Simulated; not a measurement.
# BH2− (triplet): one geometry, many settings at scale of all distances = 1.961

What do other methods and options give for BH2− (triplet) at this geometry, and how long do they take?

Method: the settings change from run to run; program: unnamed code, Gaussian basis.

17 further runs of the same task are left out: 12 that didn't finish, 5 set aside as unsound or not needed.

**1. The geometry**

The geometry derives from a PBE0/def2-TZVPD stationary point (not a proven minimum). All distances are scaled together.

3 atoms, charge -1, spin multiplicity 3.

Atoms are counted from 1 here; the program's logs count them from 0.

No contacts short enough for the rule that draws bonds.

**2. MRCISD+Q(4,6)/6-31++G****

Input file in.yaml:

```yaml
crystal:
  periodic: [false, false, false]
  atoms:
    - {symbol: B, position_ang: [0.000000, -0.160594, 0.000000]}
    - {symbol: H, position_ang: [0.000000, 0.861252, -2.139594]}
    - {symbol: H, position_ang: [0.000000, 0.861252, 2.139594]}
basis:
  gaussian: {orbitals: "6-31++G**"}
total_charge: -1
magnetization: {spin_polarized: false, initial_magnetization: 2}
correlation: {method: fic_mrcisd_q, electrons: valence, active_space: {window: {electrons: 4, orbitals: 6}, states: [{multiplicity: 3, weights: [1, 1]}, {multiplicity: 5, weights: [1]}], root: 1}}
```

Started as:

```bash
> dft run in.yaml --threads 1 --pin off --events-out ev --progress --plain --max-ram 2393MiB
```

The log of the run (excerpt; [...] marks lines left out):

```text
Functional definition: HF
  name "HF"
  cite "Fock, Z. Phys. 61, 126 (1930) doi:10.1007/BF01340294"
  parent pbe
[...]
492 factors; integrals over basis functions are off by at most 1.1e-7 eV
[...]
mean field -694.88117910 eV, -25.5364123247 hartree, gradient 2.6e-6 eV, S^2 2.000000; 20 other end points of the search recorded, 0 dependent functions left out
reference -694.44640676 eV, -25.5204347356 hartree; 5, 3 occupied and 26, 28 virtual orbitals, 492 factors
state -695.79743172 eV, -25.5700839873 hartree
state -695.44494943 eV, -25.5571305021 hartree
contracted CI cycle   1: correlation 0.00000000 eV, 0.0000000000 hartree, residual 9.25e0 eV
contracted CI cycle   2: correlation -1.84061253 eV, -0.0676412629 hartree, residual 2.31e0 eV
contracted CI cycle   3: correlation -1.99398510 eV, -0.0732776008 hartree, residual 1.14e0 eV
contracted CI cycle   4: correlation -2.02515824 eV, -0.0744231925 hartree, residual 4.58e-1 eV
contracted CI cycle   5: correlation -2.03048356 eV, -0.0746188945 hartree, residual 1.83e-1 eV
contracted CI cycle   6: correlation -2.03139027 eV, -0.0746522154 hartree, residual 7.30e-2 eV
contracted CI cycle   7: correlation -2.03155994 eV, -0.0746584507 hartree, residual 3.49e-2 eV
contracted CI cycle   8: correlation -2.03160043 eV, -0.0746599386 hartree, residual 1.79e-2 eV
contracted CI cycle   9: correlation -2.03160900 eV, -0.0746602536 hartree, residual 6.91e-3 eV
[...]
contracted CI cycle  10: correlation -2.03143337 eV, -0.0746537993 hartree, residual 1.27e-3 eV
contracted CI cycle  11: correlation -2.03143341 eV, -0.0746538008 hartree, residual 4.87e-4 eV
state -695.44494943 eV, -25.5571305021 hartree; corrected -697.63961313 eV, -25.6377829053 hartree
state -693.99485543 eV, -25.5038405305 hartree
contracted CI cycle   1: correlation 0.00000000 eV, 0.0000000000 hartree, residual 9.04e0 eV
contracted CI cycle   2: correlation -1.81368886 eV, -0.0666518362 hartree, residual 2.20e0 eV
contracted CI cycle   3: correlation -1.96937377 eV, -0.0723731513 hartree, residual 1.10e0 eV
contracted CI cycle   4: correlation -2.00286403 eV, -0.0736038954 hartree, residual 4.40e-1 eV
contracted CI cycle   5: correlation -2.00918432 eV, -0.0738361621 hartree, residual 2.02e-1 eV
contracted CI cycle   6: correlation -2.01049652 eV, -0.0738843842 hartree, residual 1.03e-1 eV
contracted CI cycle   7: correlation -2.01083117 eV, -0.0738966824 hartree, residual 5.05e-2 eV
contracted CI cycle   8: correlation -2.01091361 eV, -0.0738997121 hartree, residual 2.40e-2 eV
contracted CI cycle   9: correlation -2.01093073 eV, -0.0739003414 hartree, residual 1.19e-2 eV
contracted CI cycle  10: correlation -2.01093418 eV, -0.0739004680 hartree, residual 4.65e-3 eV
contracted CI cycle  11: correlation -2.01093483 eV, -0.0739004920 hartree, residual 2.07e-3 eV
contracted CI cycle  12: correlation -2.01093496 eV, -0.0739004966 hartree, residual 8.57e-4 eV
contracted CI cycle  13: correlation -2.01093498 eV, -0.0739004975 hartree, residual 3.83e-4 eV
state -693.99485543 eV, -25.5038405305 hartree; corrected -696.20673733 eV, -25.5851256909 hartree
Total energy: -697.63961313 eV, -25.6377829053 hartree
```

It took 2.3 s on 1 thread of AMD EPYC 7R43, shared host.


**3. BCCD(T) on UHF/cc-pVDZ**

Input file in.yaml:

```yaml
crystal:
  periodic: [false, false, false]
  atoms:
    - {symbol: B, position_ang: [0.000000, -0.160594, 0.000000]}
    - {symbol: H, position_ang: [0.000000, 0.861252, -2.139594]}
    - {symbol: H, position_ang: [0.000000, 0.861252, 2.139594]}
basis:
  gaussian: {orbitals: cc-pVDZ}
total_charge: -1
magnetization: {spin_polarized: true, initial_magnetization: 2}
correlation: {method: bccd_t, electrons: valence, diis_vectors: 2}
scf: {lower_state_search: light}
```

The command is unchanged.

The log of the run (excerpt; [...] marks lines left out):

```text
Functional definition: HF
  name "HF"
  cite "Fock, Z. Phys. 61, 126 (1930) doi:10.1007/BF01340294"
  parent pbe
[...]
219 factors; integrals over basis functions are off by at most 1.5e-3 eV
[...]
mean field -694.98770512 eV, -25.5403270837 hartree, gradient 1.4e-6 eV, S^2 2.331449; 20 other end points of the search recorded, 0 dependent functions left out
determinant -694.98770512 eV, -25.5403270837 hartree, with singles and doubles -697.66268288 eV, -25.6386307030 hartree
determinant -694.60017436 eV, -25.5260855907 hartree, with singles and doubles -697.21261883 eV, -25.6220911544 hartree
determinant -693.81924090 eV, -25.4973868155 hartree, with singles and doubles -696.43763714 eV, -25.5936111026 hartree
determinant -693.22845072 eV, -25.4756756768 hartree, with singles and doubles -696.03341997 eV, -25.5787563956 hartree
[...]
determinant -692.48854231 eV, -25.4484845441 hartree, with singles and doubles -694.34638124 eV, -25.5167588656 hartree
determinant -692.16002379 eV, -25.4364117113 hartree, with singles and doubles -694.56193007 eV, -25.5246801392 hartree
determinant -694.98770512 eV, -25.5403270837 hartree, with singles and doubles -697.67236439 eV, -25.6389864920 hartree
determinant -694.60017436 eV, -25.5260855907 hartree, with singles and doubles -697.21958992 eV, -25.6223473371 hartree
1 core orbitals not correlated: weight in the atoms' cores, before any rotation towards them, 1.000 or more for the frozen orbitals, at most 0.000 for the correlated occupied ones
reference -694.98770512 eV, -25.5403270837 hartree; 4, 2 occupied and 19, 21 virtual orbitals, 219 factors
second order -1.64602710 eV of doubles, -0.00000000 eV of singles
cycle   1  -2.69173381 eV  change   -7.1e-3 eV  update   2.8e-2
[...]
cycle  20  -2.64858886 eV  change   -1.1e-6 eV  update   3.8e-6
perturbative correction -0.15634227 eV, -0.0057454723 hartree
Total energy: -697.79263625 eV, -25.6434064013 hartree
```

Wall time 1.2 s (1 thread of AMD EPYC 7R43, shared host).

From the report: ⟨S²⟩ of the determinant 2.331 (pure triplet: 2.00); correlation -2.8049 eV; largest double amplitude 0.15.

**4. MRCISD+Q(relaxed)(4,6)/6-31++G****

Input file in.yaml:

```yaml
crystal:
  periodic: [false, false, false]
  atoms:
    - {symbol: B, position_ang: [0.000000, -0.160594, 0.000000]}
    - {symbol: H, position_ang: [0.000000, 0.861252, -2.139594]}
    - {symbol: H, position_ang: [0.000000, 0.861252, 2.139594]}
basis:
  gaussian: {orbitals: "6-31++G**"}
total_charge: -1
magnetization: {spin_polarized: false, initial_magnetization: 2}
correlation: {method: fic_mrcisd_q_relaxed, electrons: outside_noble_gas, active_space: {window: {electrons: 4, orbitals: 6}}}
```

The command is unchanged.

The log of the run (excerpt; [...] marks lines left out):

```text
Functional definition: HF
  name "HF"
  cite "Fock, Z. Phys. 61, 126 (1930) doi:10.1007/BF01340294"
  parent pbe
[...]
273 factors; integrals over basis functions are off by at most 6.3e-4 eV
[...]
mean field -694.88096123 eV, -25.5364043181 hartree, gradient 2.4e-6 eV, S^2 2.000000; 20 other end points of the search recorded, 0 dependent functions left out
reference -694.44621231 eV, -25.5204275897 hartree; 5, 3 occupied and 26, 28 virtual orbitals, 273 factors
state -695.88876972 eV, -25.5734405969 hartree
contracted CI cycle   1: correlation -0.00000000 eV, -0.0000000000 hartree, residual 9.27e0 eV
contracted CI cycle   2: correlation -1.76392731 eV, -0.0648231329 hartree, residual 2.41e0 eV
contracted CI cycle   3: correlation -1.92662058 eV, -0.0708020003 hartree, residual 1.23e0 eV
contracted CI cycle   4: correlation -1.96789131 eV, -0.0723186718 hartree, residual 5.78e-1 eV
[...]
contracted CI cycle  11: correlation -1.98895971 eV, -0.0730929213 hartree, residual 1.81e-2 eV
contracted CI cycle  12: correlation -1.98896816 eV, -0.0730932318 hartree, residual 9.80e-3 eV
contracted CI cycle  13: correlation -1.98897075 eV, -0.0730933267 hartree, residual 5.72e-3 eV
contracted CI cycle  14: correlation -1.98897161 eV, -0.0730933586 hartree, residual 3.21e-3 eV
contracted CI cycle  15: correlation -1.98897189 eV, -0.0730933689 hartree, residual 1.93e-3 eV
contracted CI cycle  16: correlation -1.98897199 eV, -0.0730933724 hartree, residual 9.49e-4 eV
contracted CI cycle  17: correlation -1.98897201 eV, -0.0730933732 hartree, residual 5.11e-4 eV
state -695.87400731 eV, -25.5728980882 hartree; corrected -698.04284090 eV, -25.6526012526 hartree
state -695.88876972 eV, -25.5734405969 hartree; corrected -698.04814546 eV, -25.6527961916 hartree
the orbitals are reached from a further start. From the first start the search ends at -695.87400729 eV, -25.5728980876 hartree
Total energy: -698.04814546 eV, -25.6527961916 hartree
```

Wall time 3.2 s (1 thread of AMD EPYC 7R43, shared host).

From the report: 112 determinants; active occupations 1.82, 1.01, 1.00, 0.12, 0.05, 0.00.

**5. CASSCF(2,3)/6-31G**

Input file in.yaml:

```yaml
crystal:
  periodic: [false, false, false]
  atoms:
    - {symbol: B, position_ang: [0.000000, -0.160594, 0.000000]}
    - {symbol: H, position_ang: [0.000000, 0.861252, -2.139594]}
    - {symbol: H, position_ang: [0.000000, 0.861252, 2.139594]}
basis:
  gaussian: {orbitals: 6-31G}
total_charge: -1
magnetization: {spin_polarized: false, initial_magnetization: 2}
correlation: {active_space: {window: {electrons: 2, orbitals: 3}, states: [{multiplicity: 3, weights: [1, 1, 1]}]}}
accuracy: high
scf: {lower_state_search: off}
```

Launched as before.

The log of the run (excerpt; [...] marks lines left out):

```text
Functional definition: HF
  name "HF"
  cite "Fock, Z. Phys. 61, 126 (1930) doi:10.1007/BF01340294"
  parent pbe
[...]
292 factors; integrals over basis functions are off by at most 1.5e-8 eV
[...]
mean field -693.50554172 eV, -25.4858585833 hartree, gradient 3.8e-8 eV, S^2 2.000000; 0 other end points of the search recorded, 0 dependent functions left out
reference -693.50554172 eV, -25.4858585833 hartree; 5, 3 occupied and 8, 10 virtual orbitals, 292 factors
state -693.41323484 eV, -25.4824663682 hartree
state -692.82420774 eV, -25.4608200214 hartree
state -688.90734390 eV, -25.3168779302 hartree
Total energy: -691.71492883 eV, -25.4200547733 hartree
Checks for a lower state left out: stability, starts, cluster_reference, orbital_swaps, neighbouring_geometries, increment
```

Wall time 0.09 s (1 thread of AMD EPYC 7R43, shared host).

From the report: 9 determinants; active occupations (of the averaged states) 0.67, 0.67, 0.67.

**6. NEVPT2(4,7)/6-31++G****

Input file in.yaml:

```yaml
crystal:
  periodic: [false, false, false]
  atoms:
    - {symbol: B, position_ang: [0.000000, -0.160594, 0.000000]}
    - {symbol: H, position_ang: [0.000000, 0.861252, -2.139594]}
    - {symbol: H, position_ang: [0.000000, 0.861252, 2.139594]}
basis:
  gaussian: {orbitals: "6-31++G**"}
total_charge: -1
magnetization: {spin_polarized: false, initial_magnetization: 2}
correlation: {method: sc_nevpt2, electrons: outside_noble_gas, active_space: {window: {electrons: 4, orbitals: 7}, states: [{multiplicity: 3, weights: [1, 1, 1, 0.5]}], root: 3}}
output: {forces: true}
```

Launched as before.

The log of the run (excerpt; [...] marks lines left out):

```text
Functional definition: HF
  name "HF"
  cite "Fock, Z. Phys. 61, 126 (1930) doi:10.1007/BF01340294"
  parent pbe
[...]
492 factors; integrals over basis functions are off by at most 1.1e-7 eV
[...]
mean field -694.88117910 eV, -25.5364123247 hartree, gradient 2.6e-6 eV, S^2 2.000000; 20 other end points of the search recorded, 0 dependent functions left out
reference -694.44640676 eV, -25.5204347356 hartree; 5, 3 occupied and 26, 28 virtual orbitals, 492 factors
state -695.86303959 eV, -25.5724950320 hartree
state -695.51905934 eV, -25.5598539910 hartree
state -694.99634816 eV, -25.5406447095 hartree
state -694.74921186 eV, -25.5315626179 hartree
state -695.86303959 eV, -25.5724950320 hartree; corrected -697.37694215 eV, -25.6281299250 hartree
state -695.51905934 eV, -25.5598539910 hartree; corrected -697.03965636 eV, -25.6157349007 hartree
state -694.99634816 eV, -25.5406447095 hartree; corrected -696.50156370 eV, -25.5959603604 hartree
state -694.74921186 eV, -25.5315626179 hartree; corrected -696.29922769 eV, -25.5885246489 hartree
[...]
Total energy: -696.29922769 eV, -25.5885246489 hartree
Atom 0 at     0.000000    -0.160594     0.000000 Å, force     0.000000    -0.281334    -0.000000 eV/Å
Atom 1 at     0.000000     0.861252    -2.139594 Å, force     0.000000     0.140667     0.061177 eV/Å
Atom 2 at     0.000000     0.861252     2.139594 Å, force    -0.000000     0.140667    -0.061177 eV/Å
Dipole moment:    -0.000000    -0.168919    -0.000000 e Å
```

Wall time 3 s (1 thread of AMD EPYC 7R43, shared host).


(Continued in part 2 of 2.)
